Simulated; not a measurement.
According to PBEsol (plane waves, PAW), Al₄C₃ in the trigonal phase (R-3m; Al on 6c, Al on 6c, C on 6c, C on 3a) relaxes to a = 3.338 Å, c = 24.979 Å. C on 3a has 6 nearest neighbours from 2.17 Å (octahedral). Against the elements it lies at -0.093 eV/atom, with no fitted shifts.

It is gapped at this level: 1.25 eV (indirect). The valence maximum lies at Γ and the conduction minimum at L (3 equivalent valleys). HSE06 on the same cell gives 2.14 eV. The electron mass is 0.19, 0.42, 0.78 mₑ (principal values).

An equation-of-state fit gives a bulk modulus of 165 GPa.

Measured, for comparison: ΔH_f (eV/atom) -0.32 [room temperature; 298 K; as given in Amanda Wang, Ryan Kingsbury, Matthew McDermott et al., Scientific Reports (2021), doi:10.1038/s41598-021-94550-5] against -0.09. The calculation is for a static lattice.

The first step of the workflow began from a Materials Project structure, measured or hypothetical; the Crystallography Open Database files this formula in space group No. 166, but the cells were not matched. Its standing as an ambient phase is unchecked. Symmetry was held in the PBEsol relaxation; whether a distortion lowers the energy is not shown. The references are the lowest solids computed at this level, not always the standard phases.

Potentials: the later of the program's two PAW sets.
